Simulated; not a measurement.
# SiH₄+ (doublet): PBE, r2SCAN, PBE0, B3LYP, wB97M-V, B2PLYP, PBE-QIDH, RPA-PBE over vertical gaps between states and displaced geometries, cc-pVDZ, part 2 of 3

Gaussian basis; cc-pVDZ, all electrons in the functionals, frozen cores in the correlation of double hybrids and RPA.

**16. B3LYP, displaced geometry v1**

Contents of in.yaml:

```yaml
crystal:
  periodic: [false, false, false]
  atoms:
    - {symbol: Si, position_ang: [0.003370, -0.000123, 0.005157]}
    - {symbol: H, position_ang: [-0.008629, 1.074594, 1.077783]}
    - {symbol: H, position_ang: [0.033658, -1.040785, 1.042127]}
    - {symbol: H, position_ang: [-0.035433, 1.064060, -1.109542]}
    - {symbol: H, position_ang: [-0.083495, -1.094449, -1.154075]}
basis:
  gaussian: {orbitals: cc-pVDZ}
total_charge: 1
magnetization: {spin_polarized: true, initial_magnetization: 1}
hamiltonian: {xc: {name: B3LYP}}
```

On the command line:

```sh
dft run in.yaml --threads 1 --pin off --events-out ev --progress --plain --max-ram 2393MiB
```

The log of the run, cut to the lines that bear on the results:

```text
Functional definition: B3LYP
  name "B3LYP"
  cite "Stephens, Devlin, Chabalowski & Frisch, J. Phys. Chem. 98, 11623 (1994) doi:10.1021/j100096a001"
  cite "Becke, Phys. Rev. A 38, 3098 (1988) doi:10.1103/PhysRevA.38.3098"
  cite "Lee, Yang & Parr, Phys. Rev. B 37, 785 (1988) doi:10.1103/PhysRevB.37.785"
  cite "Vosko, Wilk & Nusair, Can. J. Phys. 58, 1200 (1980) doi:10.1139/p80-159"
[...]
354 factors; integrals over basis functions are off by at most 1.2e-3 eV
[...]
mean field -7930.32690810 eV, -291.4341385040 hartree, gradient 6.2e-5 eV, S^2 0.760945; 0 other end points of the search recorded, 0 dependent functions left out
reference -7930.32709440 eV, -291.4341453503 hartree; 9, 8 occupied and 29, 30 virtual orbitals, 354 factors
Total energy: -7930.32709440 eV, -291.4341453503 hartree
```

It took 0.96 s on 1 thread of Arm Neoverse V1, shared host.

From the report: ⟨S²⟩ of the determinant 0.761 (pure doublet: 0.75).

From charge 1, doublet: +0.053 eV.

**17. B3LYP, displaced geometry v2**

Contents of in.yaml:

```yaml
crystal:
  periodic: [false, false, false]
  atoms:
    - {symbol: Si, position_ang: [0.011501, 0.006071, 0.001400]}
    - {symbol: H, position_ang: [-0.164539, 1.105304, 1.096773]}
    - {symbol: H, position_ang: [-0.093596, -1.101809, 1.095550]}
    - {symbol: H, position_ang: [0.023199, 1.010581, -1.067708]}
    - {symbol: H, position_ang: [-0.085537, -1.183241, -1.163634]}
basis:
  gaussian: {orbitals: cc-pVDZ}
total_charge: 1
magnetization: {spin_polarized: true, initial_magnetization: 1}
hamiltonian: {xc: {name: B3LYP}}
```

The command is unchanged.

The log of the run, cut to the lines that bear on the results:

```text
Functional definition: B3LYP
  name "B3LYP"
  cite "Stephens, Devlin, Chabalowski & Frisch, J. Phys. Chem. 98, 11623 (1994) doi:10.1021/j100096a001"
  cite "Becke, Phys. Rev. A 38, 3098 (1988) doi:10.1103/PhysRevA.38.3098"
  cite "Lee, Yang & Parr, Phys. Rev. B 37, 785 (1988) doi:10.1103/PhysRevB.37.785"
  cite "Vosko, Wilk & Nusair, Can. J. Phys. 58, 1200 (1980) doi:10.1139/p80-159"
[...]
354 factors; integrals over basis functions are off by at most 1.2e-3 eV
[...]
mean field -7930.27757606 eV, -291.4323255852 hartree, gradient 2.5e-5 eV, S^2 0.762273; 0 other end points of the search recorded, 0 dependent functions left out
reference -7930.27776007 eV, -291.4323323472 hartree; 9, 8 occupied and 29, 30 virtual orbitals, 354 factors
Total energy: -7930.27776007 eV, -291.4323323472 hartree
```

It took 0.93 s on 1 thread of Arm Neoverse V1, shared host.

From the report: ⟨S²⟩ of the determinant 0.762 (pure doublet: 0.75).

From charge 1, doublet: +0.102 eV.

**18. wB97M-V, charge 1, doublet**

Contents of in.yaml:

```yaml
crystal:
  periodic: [false, false, false]
  atoms:
    - {symbol: Si, position_ang: [0.000000, 0.000000, 0.000000]}
    - {symbol: H, position_ang: [-0.011166, 1.090859, 1.083779]}
    - {symbol: H, position_ang: [-0.016843, -1.083830, 1.090736]}
    - {symbol: H, position_ang: [0.016843, 1.083830, -1.090736]}
    - {symbol: H, position_ang: [0.011166, -1.090859, -1.083779]}
basis:
  gaussian: {orbitals: cc-pVDZ}
total_charge: 1
magnetization: {spin_polarized: true, initial_magnetization: 1}
hamiltonian: {xc: {name: wB97M-V}}
output: {orbitals: {seedname: orbitals}}
```

Same command.

The log of the run, cut to the lines that bear on the results:

```text
Functional definition: wB97M-V
  name "wB97M-V"
  cite "Mardirossian & Head-Gordon, J. Chem. Phys. 144, 214110 (2016) doi:10.1063/1.4952647"
  cite "Becke, J. Chem. Phys. 107, 8554 (1997) doi:10.1063/1.475007"
  cite "Vydrov & Van Voorhis, J. Chem. Phys. 133, 244103 (2010) doi:10.1063/1.3521275"
  # Of w^i u^j: cxij and so on, Table III.
[...]
  gx(w, u) = 1 - cx + cx01*u + cx10*w
[...]
353 factors; integrals over basis functions are off by at most 1.2e-3 eV
143 factors; integrals over basis functions are off by at most 9.8e-6 eV
[...]
mean field -7928.40310707 eV, -291.3634401203 hartree, gradient 1.2e-5 eV, S^2 0.759036; 0 other end points of the search recorded, 0 dependent functions left out
reference -7928.40314125 eV, -291.3634413764 hartree; 9, 8 occupied and 29, 30 virtual orbitals, 353 factors
Total energy: -7928.40314125 eV, -291.3634413764 hartree
```

It took 3.5 s on 1 thread of Arm Neoverse V1, shared host.

From the report: ⟨S²⟩ of the determinant 0.759 (pure doublet: 0.75).

**19. wB97M-V, charge 1, quartet**

Edit in.yaml of step 18 so:

```diff
@@ -11,3 +11,3 @@
 total_charge: 1
-magnetization: {spin_polarized: true, initial_magnetization: 1}
+magnetization: {spin_polarized: true, initial_magnetization: 3}
 hamiltonian: {xc: {name: wB97M-V}}
```

Same command.

The log of the run, cut to the lines that bear on the results:

```text
Functional definition: wB97M-V
  name "wB97M-V"
  cite "Mardirossian & Head-Gordon, J. Chem. Phys. 144, 214110 (2016) doi:10.1063/1.4952647"
  cite "Becke, J. Chem. Phys. 107, 8554 (1997) doi:10.1063/1.475007"
  cite "Vydrov & Van Voorhis, J. Chem. Phys. 133, 244103 (2010) doi:10.1063/1.3521275"
  # Of w^i u^j: cxij and so on, Table III.
[...]
  gx(w, u) = 1 - cx + cx01*u + cx10*w
[...]
353 factors; integrals over basis functions are off by at most 1.2e-3 eV
143 factors; integrals over basis functions are off by at most 9.8e-6 eV
[...]
mean field -7923.69029443 eV, -291.1902474501 hartree, gradient 5.3e-6 eV, S^2 3.758975; 4 other end points of the search recorded, 0 dependent functions left out
reference -7923.69032723 eV, -291.1902486554 hartree; 10, 7 occupied and 28, 31 virtual orbitals, 353 factors
Total energy: -7923.69032723 eV, -291.1902486554 hartree
```

It took 14 s on 1 thread of Arm Neoverse V1, shared host.

From the report: ⟨S²⟩ of the determinant 3.759 (pure quartet: 3.75).

From charge 1, doublet: +4.713 eV.

**20. wB97M-V, displaced geometry v1**

Contents of in.yaml:

```yaml
crystal:
  periodic: [false, false, false]
  atoms:
    - {symbol: Si, position_ang: [0.003370, -0.000123, 0.005157]}
    - {symbol: H, position_ang: [-0.008629, 1.074594, 1.077783]}
    - {symbol: H, position_ang: [0.033658, -1.040785, 1.042127]}
    - {symbol: H, position_ang: [-0.035433, 1.064060, -1.109542]}
    - {symbol: H, position_ang: [-0.083495, -1.094449, -1.154075]}
basis:
  gaussian: {orbitals: cc-pVDZ}
total_charge: 1
magnetization: {spin_polarized: true, initial_magnetization: 1}
hamiltonian: {xc: {name: wB97M-V}}
output: {orbitals: {seedname: orbitals}}
```

The command is unchanged.

The log of the run, cut to the lines that bear on the results:

```text
Functional definition: wB97M-V
  name "wB97M-V"
  cite "Mardirossian & Head-Gordon, J. Chem. Phys. 144, 214110 (2016) doi:10.1063/1.4952647"
  cite "Becke, J. Chem. Phys. 107, 8554 (1997) doi:10.1063/1.475007"
  cite "Vydrov & Van Voorhis, J. Chem. Phys. 133, 244103 (2010) doi:10.1063/1.3521275"
  # Of w^i u^j: cxij and so on, Table III.
[...]
  gx(w, u) = 1 - cx + cx01*u + cx10*w
[...]
354 factors; integrals over basis functions are off by at most 1.2e-3 eV
143 factors; integrals over basis functions are off by at most 1.5e-5 eV
[...]
mean field -7928.35553888 eV, -291.3616920215 hartree, gradient 3.8e-5 eV, S^2 0.759152; 0 other end points of the search recorded, 0 dependent functions left out
reference -7928.35557288 eV, -291.3616932709 hartree; 9, 8 occupied and 29, 30 virtual orbitals, 354 factors
Total energy: -7928.35557288 eV, -291.3616932709 hartree
```

Wall time 4.9 s (1 thread of Arm Neoverse V1, shared host).

From the report: ⟨S²⟩ of the determinant 0.759 (pure doublet: 0.75).

From charge 1, doublet: +0.048 eV.

**21. wB97M-V, displaced geometry v2**

Contents of in.yaml:

```yaml
crystal:
  periodic: [false, false, false]
  atoms:
    - {symbol: Si, position_ang: [0.011501, 0.006071, 0.001400]}
    - {symbol: H, position_ang: [-0.164539, 1.105304, 1.096773]}
    - {symbol: H, position_ang: [-0.093596, -1.101809, 1.095550]}
    - {symbol: H, position_ang: [0.023199, 1.010581, -1.067708]}
    - {symbol: H, position_ang: [-0.085537, -1.183241, -1.163634]}
basis:
  gaussian: {orbitals: cc-pVDZ}
total_charge: 1
magnetization: {spin_polarized: true, initial_magnetization: 1}
hamiltonian: {xc: {name: wB97M-V}}
output: {orbitals: {seedname: orbitals}}
```

The command is unchanged.

The log of the run, cut to the lines that bear on the results:

```text
Functional definition: wB97M-V
  name "wB97M-V"
  cite "Mardirossian & Head-Gordon, J. Chem. Phys. 144, 214110 (2016) doi:10.1063/1.4952647"
  cite "Becke, J. Chem. Phys. 107, 8554 (1997) doi:10.1063/1.475007"
  cite "Vydrov & Van Voorhis, J. Chem. Phys. 133, 244103 (2010) doi:10.1063/1.3521275"
  # Of w^i u^j: cxij and so on, Table III.
[...]
  gx(w, u) = 1 - cx + cx01*u + cx10*w
[...]
354 factors; integrals over basis functions are off by at most 1.2e-3 eV
143 factors; integrals over basis functions are off by at most 1.1e-5 eV
[...]
mean field -7928.29296256 eV, -291.3593923840 hartree, gradient 6.3e-5 eV, S^2 0.760682; 0 other end points of the search recorded, 0 dependent functions left out
reference -7928.29299679 eV, -291.3593936420 hartree; 9, 8 occupied and 29, 30 virtual orbitals, 354 factors
Total energy: -7928.29299679 eV, -291.3593936420 hartree
```

It took 4.8 s on 1 thread of Arm Neoverse V1, shared host.

From the report: ⟨S²⟩ of the determinant 0.761 (pure doublet: 0.75).

From charge 1, doublet: +0.110 eV.

**22. B2PLYP, charge 1, doublet**

Contents of in.yaml:

```yaml
crystal:
  periodic: [false, false, false]
  atoms:
    - {symbol: Si, position_ang: [0.000000, 0.000000, 0.000000]}
    - {symbol: H, position_ang: [-0.011166, 1.090859, 1.083779]}
    - {symbol: H, position_ang: [-0.016843, -1.083830, 1.090736]}
    - {symbol: H, position_ang: [0.016843, 1.083830, -1.090736]}
    - {symbol: H, position_ang: [0.011166, -1.090859, -1.083779]}
basis:
  gaussian: {orbitals: cc-pVDZ}
total_charge: 1
magnetization: {spin_polarized: true, initial_magnetization: 1}
hamiltonian: {xc: {name: B2PLYP}}
correlation: {electrons: outside_noble_gas}
```

The command is unchanged.

The log of the run, cut to the lines that bear on the results:

```text
Functional definition: B2PLYP
  name "B2PLYP"
  cite "Grimme, J. Chem. Phys. 124, 034108 (2006) doi:10.1063/1.2148954"
  cite "Becke, Phys. Rev. A 38, 3098 (1988) doi:10.1103/PhysRevA.38.3098"
  cite "Lee, Yang & Parr, Phys. Rev. B 37, 785 (1988) doi:10.1103/PhysRevB.37.785"
[...]
353 factors; integrals over basis functions are off by at most 1.2e-3 eV
[...]
mean field -7924.98819311 eV, -291.2379443470 hartree, gradient 1.6e-6 eV, S^2 0.773521; 0 other end points of the search recorded, 0 dependent functions left out
5 core orbitals not correlated: weight in the atoms' cores, before any rotation towards them, 1.000 or more for the frozen orbitals, at most 0.000 for the correlated occupied ones
reference -7924.98830966 eV, -291.2379486300 hartree; 4, 3 occupied and 29, 30 virtual orbitals, 353 factors
second order -3.38017302 eV of doubles, -0.00000000 eV of singles
Total energy: -7925.90095637 eV, -291.2714877781 hartree
```

Wall time 0.84 s (1 thread of Arm Neoverse V1, shared host).

From the report: ⟨S²⟩ of the determinant 0.774 (pure doublet: 0.75).

**23. B2PLYP, charge 1, quartet**

Edit in.yaml of step 22 so:

```diff
@@ -11,3 +11,3 @@
 total_charge: 1
-magnetization: {spin_polarized: true, initial_magnetization: 1}
+magnetization: {spin_polarized: true, initial_magnetization: 3}
 hamiltonian: {xc: {name: B2PLYP}}
```

The command is unchanged.

The log of the run, cut to the lines that bear on the results:

```text
Functional definition: B2PLYP
  name "B2PLYP"
  cite "Grimme, J. Chem. Phys. 124, 034108 (2006) doi:10.1063/1.2148954"
  cite "Becke, Phys. Rev. A 38, 3098 (1988) doi:10.1103/PhysRevA.38.3098"
  cite "Lee, Yang & Parr, Phys. Rev. B 37, 785 (1988) doi:10.1103/PhysRevB.37.785"
[...]
353 factors; integrals over basis functions are off by at most 1.2e-3 eV
[...]
mean field -7920.54207457 eV, -291.0745525041 hartree, gradient 6.2e-6 eV, S^2 3.754292; 2 other end points of the search recorded, 0 dependent functions left out
5 core orbitals not correlated: weight in the atoms' cores, before any rotation towards them, 1.000 or more for the frozen orbitals, at most 0.000 for the correlated occupied ones
reference -7920.54219960 eV, -291.0745570990 hartree; 5, 2 occupied and 28, 31 virtual orbitals, 353 factors
second order -2.96309968 eV of doubles, -0.00000000 eV of singles
Total energy: -7921.34223652 eV, -291.1039579133 hartree
```

Wall time 1.3 s (1 thread of Arm Neoverse V1, shared host).

From the report: ⟨S²⟩ of the determinant 3.754 (pure quartet: 3.75).

From charge 1, doublet: +4.559 eV.

**24. B2PLYP, displaced geometry v1**

Contents of in.yaml:

```yaml
crystal:
  periodic: [false, false, false]
  atoms:
    - {symbol: Si, position_ang: [0.003370, -0.000123, 0.005157]}
    - {symbol: H, position_ang: [-0.008629, 1.074594, 1.077783]}
    - {symbol: H, position_ang: [0.033658, -1.040785, 1.042127]}
    - {symbol: H, position_ang: [-0.035433, 1.064060, -1.109542]}
    - {symbol: H, position_ang: [-0.083495, -1.094449, -1.154075]}
basis:
  gaussian: {orbitals: cc-pVDZ}
total_charge: 1
magnetization: {spin_polarized: true, initial_magnetization: 1}
hamiltonian: {xc: {name: B2PLYP}}
correlation: {electrons: outside_noble_gas}
```

Same command.

The log of the run, cut to the lines that bear on the results:

```text
Functional definition: B2PLYP
  name "B2PLYP"
  cite "Grimme, J. Chem. Phys. 124, 034108 (2006) doi:10.1063/1.2148954"
  cite "Becke, Phys. Rev. A 38, 3098 (1988) doi:10.1103/PhysRevA.38.3098"
  cite "Lee, Yang & Parr, Phys. Rev. B 37, 785 (1988) doi:10.1103/PhysRevB.37.785"
[...]
354 factors; integrals over basis functions are off by at most 1.2e-3 eV
[...]
mean field -7924.94168066 eV, -291.2362350457 hartree, gradient 2.1e-6 eV, S^2 0.773674; 0 other end points of the search recorded, 0 dependent functions left out
5 core orbitals not correlated: weight in the atoms' cores, before any rotation towards them, 1.000 or more for the frozen orbitals, at most 0.000 for the correlated occupied ones
reference -7924.94179980 eV, -291.2362394243 hartree; 4, 3 occupied and 29, 30 virtual orbitals, 354 factors
second order -3.36990671 eV of doubles, -0.00000000 eV of singles
Total energy: -7925.85167461 eV, -291.2696767069 hartree
```

Run time: 1 s. Hardware: 1 thread of Arm Neoverse V1, shared host.

From the report: ⟨S²⟩ of the determinant 0.774 (pure doublet: 0.75).

From charge 1, doublet: +0.049 eV.

**25. B2PLYP, displaced geometry v2**

Contents of in.yaml:

```yaml
crystal:
  periodic: [false, false, false]
  atoms:
    - {symbol: Si, position_ang: [0.011501, 0.006071, 0.001400]}
    - {symbol: H, position_ang: [-0.164539, 1.105304, 1.096773]}
    - {symbol: H, position_ang: [-0.093596, -1.101809, 1.095550]}
    - {symbol: H, position_ang: [0.023199, 1.010581, -1.067708]}
    - {symbol: H, position_ang: [-0.085537, -1.183241, -1.163634]}
basis:
  gaussian: {orbitals: cc-pVDZ}
total_charge: 1
magnetization: {spin_polarized: true, initial_magnetization: 1}
hamiltonian: {xc: {name: B2PLYP}}
correlation: {electrons: outside_noble_gas}
```

The command is unchanged.

The log of the run, cut to the lines that bear on the results:

```text
Functional definition: B2PLYP
  name "B2PLYP"
  cite "Grimme, J. Chem. Phys. 124, 034108 (2006) doi:10.1063/1.2148954"
  cite "Becke, Phys. Rev. A 38, 3098 (1988) doi:10.1103/PhysRevA.38.3098"
  cite "Lee, Yang & Parr, Phys. Rev. B 37, 785 (1988) doi:10.1103/PhysRevB.37.785"
[...]
354 factors; integrals over basis functions are off by at most 1.2e-3 eV
[...]
mean field -7924.87579077 eV, -291.2338136372 hartree, gradient 3.6e-6 eV, S^2 0.776840; 0 other end points of the search recorded, 0 dependent functions left out
5 core orbitals not correlated: weight in the atoms' cores, before any rotation towards them, 1.000 or more for the frozen orbitals, at most 0.000 for the correlated occupied ones
reference -7924.87590821 eV, -291.2338179529 hartree; 4, 3 occupied and 29, 30 virtual orbitals, 354 factors
second order -3.38684796 eV of doubles, -0.00000000 eV of singles
Total energy: -7925.79035716 eV, -291.2674233320 hartree
```

It took 1.1 s on 1 thread of Arm Neoverse V1, shared host.

From the report: ⟨S²⟩ of the determinant 0.777 (pure doublet: 0.75).

From charge 1, doublet: +0.111 eV.

**26. PBE-QIDH, charge 1, doublet**

Contents of in.yaml:

```yaml
crystal:
  periodic: [false, false, false]
  atoms:
    - {symbol: Si, position_ang: [0.000000, 0.000000, 0.000000]}
    - {symbol: H, position_ang: [-0.011166, 1.090859, 1.083779]}
    - {symbol: H, position_ang: [-0.016843, -1.083830, 1.090736]}
    - {symbol: H, position_ang: [0.016843, 1.083830, -1.090736]}
    - {symbol: H, position_ang: [0.011166, -1.090859, -1.083779]}
basis:
  gaussian: {orbitals: cc-pVDZ}
total_charge: 1
magnetization: {spin_polarized: true, initial_magnetization: 1}
hamiltonian: {xc: {name: PBE-QIDH}}
correlation: {electrons: outside_noble_gas}
```

Same command.

The log of the run, cut to the lines that bear on the results:

```text
Functional definition: PBE-QIDH
  name "PBE-QIDH"
  cite "Brémond, Sancho-García, Pérez-Jiménez & Adamo, J. Chem. Phys. 141, 031101 (2014) doi:10.1063/1.4890314"
  cite "Perdew, Burke & Ernzerhof, Phys. Rev. Lett. 77, 3865 (1996) doi:10.1103/PhysRevLett.77.3865"
[...]
353 factors; integrals over basis functions are off by at most 1.2e-3 eV
[...]
mean field -7922.38169005 eV, -291.1421571260 hartree, gradient 3.0e-6 eV, S^2 0.779203; 0 other end points of the search recorded, 0 dependent functions left out
5 core orbitals not correlated: weight in the atoms' cores, before any rotation towards them, 1.000 or more for the frozen orbitals, at most 0.000 for the correlated occupied ones
reference -7922.38169844 eV, -291.1421574347 hartree; 4, 3 occupied and 29, 30 virtual orbitals, 353 factors
second order -3.09067188 eV of doubles, -0.00000000 eV of singles
Total energy: -7923.41192241 eV, -291.1800174669 hartree
```

Wall time 0.87 s (1 thread of Arm Neoverse V1, shared host).

From the report: ⟨S²⟩ of the determinant 0.779 (pure doublet: 0.75).

**27. PBE-QIDH, charge 1, quartet**

Edit in.yaml of step 26 so:

```diff
@@ -11,3 +11,3 @@
 total_charge: 1
-magnetization: {spin_polarized: true, initial_magnetization: 1}
+magnetization: {spin_polarized: true, initial_magnetization: 3}
 hamiltonian: {xc: {name: PBE-QIDH}}
```

The command is unchanged.

The log of the run, cut to the lines that bear on the results:

```text
Functional definition: PBE-QIDH
  name "PBE-QIDH"
  cite "Brémond, Sancho-García, Pérez-Jiménez & Adamo, J. Chem. Phys. 141, 031101 (2014) doi:10.1063/1.4890314"
  cite "Perdew, Burke & Ernzerhof, Phys. Rev. Lett. 77, 3865 (1996) doi:10.1103/PhysRevLett.77.3865"
[...]
353 factors; integrals over basis functions are off by at most 1.2e-3 eV
[...]
mean field -7918.12419871 eV, -290.9856972054 hartree, gradient 7.7e-6 eV, S^2 3.753689; 2 other end points of the search recorded, 0 dependent functions left out
5 core orbitals not correlated: weight in the atoms' cores, before any rotation towards them, 1.000 or more for the frozen orbitals, at most 0.000 for the correlated occupied ones
reference -7918.12420882 eV, -290.9856975768 hartree; 5, 2 occupied and 28, 31 virtual orbitals, 353 factors
second order -2.67868306 eV of doubles, -0.00000000 eV of singles
Total energy: -7919.01710318 eV, -291.0185108391 hartree
```

Wall time 1.3 s (1 thread of Arm Neoverse V1, shared host).

From the report: ⟨S²⟩ of the determinant 3.754 (pure quartet: 3.75).

From charge 1, doublet: +4.395 eV.

**28. RPA-PBE, charge 1, doublet**

Edit in.yaml of step 27 so:

```diff
@@ -11,4 +11,4 @@
 total_charge: 1
-magnetization: {spin_polarized: true, initial_magnetization: 3}
-hamiltonian: {xc: {name: PBE-QIDH}}
-correlation: {electrons: outside_noble_gas}
+magnetization: {spin_polarized: true, initial_magnetization: 1}
+hamiltonian: {xc: {name: PBE}}
+correlation: {method: rpa, electrons: outside_noble_gas}
```

Launched as before.

The log of the run, cut to the lines that bear on the results:

```text
Functional definition: PBE
  name "PBE"
  cite "Perdew, Burke & Ernzerhof, Phys. Rev. Lett. 77, 3865 (1996) doi:10.1103/PhysRevLett.77.3865"
  parent pbe
[...]
353 factors; integrals over basis functions are off by at most 1.2e-3 eV
[...]
mean field -7925.38823167 eV, -291.2526454928 hartree, gradient 3.7e-7 eV, S^2 0.756173; 1 other end points of the search recorded, 0 dependent functions left out
5 core orbitals not correlated: weight in the atoms' cores, before any rotation towards them, 1.000 or more for the frozen orbitals, at most 0.000 for the correlated occupied ones
reference -7912.52878077 eV, -290.7800693885 hartree; 4, 3 occupied and 29, 30 virtual orbitals, 353 factors
Total energy: -7919.02722156 eV, -291.0188826829 hartree
```

Wall time 1.1 s (1 thread of Arm Neoverse V1, shared host).

From the report: ⟨S²⟩ of the determinant 0.756 (pure doublet: 0.75).

**29. RPA-PBE, charge 1, quartet**

Edit in.yaml of step 28 so:

```diff
@@ -11,3 +11,3 @@
 total_charge: 1
-magnetization: {spin_polarized: true, initial_magnetization: 1}
+magnetization: {spin_polarized: true, initial_magnetization: 3}
 hamiltonian: {xc: {name: PBE}}
```

Same command.

The log of the run, cut to the lines that bear on the results:

```text
Functional definition: PBE
  name "PBE"
  cite "Perdew, Burke & Ernzerhof, Phys. Rev. Lett. 77, 3865 (1996) doi:10.1103/PhysRevLett.77.3865"
  parent pbe
[...]
353 factors; integrals over basis functions are off by at most 1.2e-3 eV
[...]
mean field -7921.03965943 eV, -291.0928384104 hartree, gradient 1.1e-6 eV, S^2 3.755817; 8 other end points of the search recorded, 0 dependent functions left out
5 core orbitals not correlated: weight in the atoms' cores, before any rotation towards them, 1.000 or more for the frozen orbitals, at most 0.000 for the correlated occupied ones
reference -7908.19059617 eV, -290.6206440451 hartree; 5, 2 occupied and 28, 31 virtual orbitals, 353 factors
Total energy: -7914.77103559 eV, -290.8624707333 hartree
```

Run time: 6 s. Hardware: 1 thread of Arm Neoverse V1, shared host.

From the report: ⟨S²⟩ of the determinant 3.756 (pure quartet: 3.75).

From charge 1, doublet: +4.256 eV.

(Continued in part 3 of 3.)
